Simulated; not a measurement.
Consider the following.

InN:
```cif
data_In2N2
_chemical_formula_sum 'In2 N2'
_space_group_name_H-M_alt 'P63mc'
_space_group_IT_number 186
_space_group_name_Hall 'P 6c -2c'
_cell_length_a 3.53691
_cell_length_b 3.53691
_cell_length_c 5.71348
_cell_angle_alpha 90.000
_cell_angle_beta 90.000
_cell_angle_gamma 120.000
loop_
_atom_site_label
_atom_site_type_symbol
_atom_site_symmetry_multiplicity
_atom_site_Wyckoff_symbol
_atom_site_fract_x
_atom_site_fract_y
_atom_site_fract_z
_atom_site_occupancy
In1 In 2 b 0.66667 0.33333 0.00203 1
N1 N 2 b 0.33333 0.66667 0.12317 1
```

This is the PBEsol-relaxed structure.

All from the unnamed program at the PBEsol level (PAW), unless another level is named. Predict the electronic character.

no gap, with almost no states at the Fermi level (zero-gap or semimetallic).

Give the HSE06 gap on the PBEsol cell.

0.70 eV (a hybrid on a coarse mesh can open a false gap in a semimetal).

What about the formation energy from the elements (no fitted shifts)?

0.6 kJ/mol-atom.

And the gap with spin–orbit coupling?

none (metallic).

Space group P6_3mc (wurtzite). Symmetry was held in the PBEsol relaxation. The measured gap is 0.77 eV (E0, Γ; static lattice; as given in arXiv:2302.06325), which this level misses. The references are the lowest solids computed at this level, not always the standard phases (solids in place of the gases). Spin–orbit coupling is left out wherever it is not named.

Potentials: the later of the program's two PAW sets.
